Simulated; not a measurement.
InAs:
```
CELL_PARAMETERS angstrom
      0.00000     3.09323     3.09323
      3.09323     0.00000     3.09323
      3.09323     3.09323     0.00000
ATOMIC_POSITIONS crystal
  As 0.75000 0.75000 0.75000
  In 0.00000 0.00000 0.00000
```

Relaxed with PBE. Special points in fractions of this cell's reciprocal vectors: Γ (0.000, 0.000, 0.000); X (0.500, 0.000, 0.500); U (0.625, 0.250, 0.625); K (0.375, 0.375, 0.750); L (0.500, 0.500, 0.500); W (0.500, 0.250, 0.750).

List the band energies nearest the Fermi level at these points for the unnamed program at the PBE with spin–orbit coupling level (PAW).

In eV from the Fermi level; about four levels below and three above (degenerate sets whole), none deeper than 8.9 eV; points with the same levels are listed once.

```csv
k,below,above
Γ,-0.65 -0.65 -0.34 -0.34,0.00 0.00 0.00 0.00
X,-2.22 -2.22 -2.21 -2.21,1.55 1.55 1.94 1.94
U,-3.07 -3.07 -1.88 -1.87,2.01 2.02 3.98
L,-1.13 -1.13 -0.89 -0.89,0.70 0.70 4.43 4.43
W,-2.84 -2.76 -2.74 -2.63,3.72 3.89 4.16
```

Space group F-43m (zinc blende). The cell was relaxed with PBE under the symmetry of its start; phonons on a q-mesh show no instability. The measured gap is 0.44 eV (E0, Γ; static lattice; as given in arXiv:2302.06325), which this level misses. The Fermi level of a semimetal is unsure by some 0.05 eV on such meshes.

Potentials: the later of the program's two PAW sets.
